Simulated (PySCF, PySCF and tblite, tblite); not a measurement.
# C3H8O: conformers and averaged spectra, part 4 of 4

PySCF and tblite. Atoms count from 0. Earlier steps stand in the parts before.

## 14. Boltzmann average: properties at PBE0/pcSseg-1 in chloroform

What the job is given:

```
{"job": {"study": "conf", "smiles": "CCCO", "search": {"seed": 2054, "n_embed": 90, "ff_keep": 18, "window": 3.0, "nmax": 10, "temps": [220, 260, 298.15, 340, 380], "t_ref": 298.15, "order": 0.002}, "level": {"nmr": {"xc": "PBE0", "basis": "pcSseg-1", "solvent": "chloroform"}, "j": {"xc": "B3LYP", "basis": "pcJ-1"}}, "kind": "conf"}, "charge": 0, "multiplicity": 1}
C     -1.279453     0.568621     0.057582
C     -0.185005    -0.344346     0.597107
C      0.894889    -0.611785    -0.453115
O      1.565090     0.556059    -0.863974
H     -0.843483     1.488370    -0.325481
H     -1.812080     0.080548    -0.755161
H     -1.992403     0.818553     0.839699
H     -0.611667    -1.299252     0.908783
H      0.279070     0.116826     1.474290
H      1.615565    -1.346080    -0.061270
H      0.444836    -1.020801    -1.360559
H      1.925839     0.992601    -0.083928
```

Log:

```text
conformer  sym    E(xTB)   E(DFT)   G(298.15 K)  weight  dipole/D
    1     C1      0.000    0.215    0.182   0.2285    1.994
    2     C1      0.115    0.000    0.000   0.3106    1.965
    3     C1      0.283    0.223    0.211   0.2176    2.016
    4     C1      1.700    0.571    0.385   0.1622    1.885
    5     Cs      1.389    0.620    0.796   0.0811    1.855

mean shielding (ppm) by class
class atoms           220 K      260 K   298.15 K      340 K      380 K
  0 C  0            175.141    175.138    175.135    175.132    175.129
  1 C  1            156.278    156.339    156.383    156.421    156.451
  2 C  2            117.676    117.655    117.641     117.63    117.622
  3 O  3            306.557    306.646    306.717    306.781    306.833
  4 H  4,5,6         30.665     30.666     30.667     30.668     30.668
  5 H  7,8           30.188     30.185     30.182     30.181     30.179
  6 H  9,10          27.802       27.8     27.798     27.796     27.795
  7 H  11            30.985     30.962     30.946     30.933     30.923
```

Wall time 81 s (1 thread of Arm Neoverse V2, shared host). This counts the runs that the step sums up.

The search (ETKDG and KDG, MMFF94s, GFN2-xTB) embedded 90 structures, kept 5 distinct ones after the force field and 5 after xTB; 5 were carried on (window 3.0 kcal/mol at the search's own energies). Energies: PBE0/pcSseg-1 in chloroform with D3(BJ).

The conformers at 298 K:

| no. | group | mirror pair | ΔE xTB | ΔE DFT | ΔG | weight (%) | μ (D) | C0–C1–C2–O3 (°) | C1–C2–O3–H11 (°) | A, B, C (GHz) |
| --- | --- | --- | --- | --- | --- | --- | --- | --- | --- | --- |
| 1 | C1 | yes | 0.00 | 0.21 | 0.18 | 22.9 | 1.99 | -178 | -58 | 26.09, 3.81, 3.57 |
| 2 | C1 | yes | 0.12 | 0.00 | 0.00 | 31.1 | 1.97 | 62 | 56 | 14.33, 5.11, 4.37 |
| 3 | C1 | yes | 0.28 | 0.22 | 0.21 | 21.8 | 2.02 | 68 | -58 | 14.69, 5.00, 4.27 |
| 4 | C1 | yes | 1.70 | 0.57 | 0.39 | 16.2 | 1.89 | 67 | -179 | 14.71, 5.08, 4.35 |
| 5 | Cs | no | 1.39 | 0.62 | 0.80 | 8.1 | 1.85 | 180 | 180 | 26.65, 3.83, 3.57 |

Energies in kcal/mol. ΔG holds xTB vibrations and rotation, symmetry numbers and mirror pairs.

Weights (%) by temperature:

```
no.  220 K  260 K  298 K  340 K  380 K
  2   34.8   32.6   31.1   29.8   28.9
  1   22.8   22.9   22.9   22.8   22.8
  3   21.8   21.8   21.8   21.6   21.5
  4   13.8   15.2   16.2   17.1   17.9
  5    6.8    7.5    8.1    8.6    9.0
```

How the weights hang on the way they are made:

| scheme | 2 | 1 | 3 | 4 | 5 | mean μ (D) |
| --- | --- | --- | --- | --- | --- | --- |
| DFT free energy | 31 | 23 | 22 | 16 | 8 | 1.96 |
| DFT energy, symmetry counted | 34 | 24 | 23 | 13 | 6 | 1.97 |
| DFT energy alone | 32 | 22 | 22 | 12 | 11 | 1.96 |
| xTB energy, symmetry counted | 32 | 39 | 24 | 2 | 2 | 1.99 |
| xTB free energy | 31 | 40 | 24 | 3 | 3 | 1.98 |
| lowest conformer only | 100 | 0 | 0 | 0 | 0 | 1.97 |
| equal weights | 20 | 20 | 20 | 20 | 20 | 1.94 |
| conformers found from three starts alone | 0 | 38 | 36 | 27 | 0 | 1.97 |

Shifts against references run at the same level (¹⁷O H2O 342.2, ¹H TMS 31.70, ¹³C TMS 187.6 ppm of shielding), by class of atoms, at 298 K:

```
     atoms                         environment  no. 2  no. 1  no. 3  average  measured
        C2                 sp3 CH2 bonded to O   69.1   71.3   69.8     70.0      64.2
        C1                             sp3 CH2   32.2   32.6   30.4     31.2      25.9
        C0                       methyl carbon   12.8   11.5   12.3     12.5      10.3
   H9, H10  hydrogen on an sp3 CH2 bonded to O   3.89   3.81   3.89     3.90      3.59
    H7, H8              hydrogen on an sp3 CH2   1.45   1.56   1.49     1.52      1.59
H4, H5, H6         hydrogen on a methyl carbon   1.11   0.92   1.02     1.03      0.94
       H11       hydrogen on an alcohol oxygen   0.09   0.71   1.32     0.75         –
        O3                      alcohol oxygen   35.0   44.6   32.3     35.5         –
```

Measured: solution, not stated per compound (mostly CDCl3 or CCl4); Pretsch, Buehlmann, Badertscher, Structure Determination of Organic Compounds, 4th ed. (2009).

Couplings (Hz, B3LYP/pcJ-1; one pair named for each class), from conformers that hold 100 % of the weight:

| pair | bonds | no. 2 | no. 1 | no. 3 | average |
| --- | --- | --- | --- | --- | --- |
| C2–H9 | 1 | 145.9 | 145.7 | 145.5 | 144.8 |
| C1–H7 | 1 | 131.1 | 133.2 | 132.8 | 132.6 |
| C0–H4 | 1 | 132.4 | 131.9 | 131.2 | 131.9 |
| O3–H11 | 1 | -70.2 | -70.5 | -70.0 | -70.9 |
| C1–C2 | 1 | 34.6 | 35.1 | 35.1 | 35.9 |
| C0–C1 | 1 | 34.6 | 33.0 | 34.6 | 34.1 |
| C2–O3 | 1 | 20.3 | 20.2 | 20.8 | 20.2 |
| H4–H5 | 2 | -13.4 | -13.4 | -13.5 | -13.4 |
| H7–H8 | 2 | -13.9 | -12.0 | -13.9 | -13.3 |
| H9–H10 | 2 | -11.4 | -11.0 | -11.6 | -10.4 |
| O3–H9 | 2 | -9.1 | -8.8 | -8.8 | -7.5 |
| C1–H4 | 2 | -3.7 | -3.6 | -3.5 | -3.7 |
| C2–H7 | 2 | -2.5 | -5.0 | -2.7 | -3.4 |
| C0–H7 | 2 | -3.0 | -3.7 | -2.9 | -3.2 |
| C2–H11 | 2 | -2.6 | -2.6 | -2.8 | -2.5 |
| H4–H7 | 3 | 7.7 | 7.9 | 7.9 | 7.8 |
| H9–H11 | 3 | 8.8 | 9.0 | 9.2 | 7.1 |
| H7–H9 | 3 | 7.6 | 4.8 | 7.8 | 6.8 |
| C2–H4 | 3 | 5.5 | 7.1 | 5.6 | 6.1 |
| H7–H10 | 3 | 2.6 | 12.5 | 2.1 | 5.5 |
| C0–H9 | 3 | 6.1 | 1.5 | 7.0 | 5.0 |
| C1–H11 | 3 | 1.5 | 1.1 | 1.0 | 3.5 |
| O3–H7 | 3 | -2.6 | -1.0 | -2.7 | -2.9 |

Effective distances for nuclear Overhauser effects, ⟨r⁻⁶⟩^(−1/6) over all pairs of two classes (Å): H9···H11 2.46; H7···H9 2.59; H4···H7 2.61; H7···H11 2.85; H4···H9 3.06; H4···H11 3.13.

## 15. What came out

What follows sums up all 4 parts.

| quantity | value |
| --- | --- |
| conformers | 5; the first in weight is no. 2 (C1), 31 % at 298 K |
| root-mean-square dipole | 1.96 D |
| averaged ¹³C shifts (PBE0/pcSseg-1 in chloroform) | 70.0, 31.2, 12.5 ppm |
| averaged ¹H shifts (PBE0/pcSseg-1 in chloroform) | 3.90, 1.52, 1.03, 0.75 ppm |

In words: At 298 K conformer 2 holds 31 % of the ensemble (35 % at 220 K, 29 % at 380 K). xTB puts no. 1 lowest, DFT no. 2. Among conformers over 5 %, H11 differs by 1.23 ppm, while the average moves by 0.06 ppm from 220 to 380 K. Against 3 measured ¹³C shifts the average misses by 4.4 ppm, the leading conformer alone by 4.5 ppm. Against 3 measured ¹H shifts the average misses by 0.16 ppm, the leading conformer alone by 0.20 ppm. Vibration is missing from the shifts, so part of that gap is not the functional's. Among vicinal couplings, H7–H10 differs most between the conformers listed (2.6 for no. 2, 12.5 for no. 1, 2.1 for no. 3; average 5.5 Hz). Protons on O, N, S or Se exchange and bind to solvent, so their values hold for the lone molecule only.
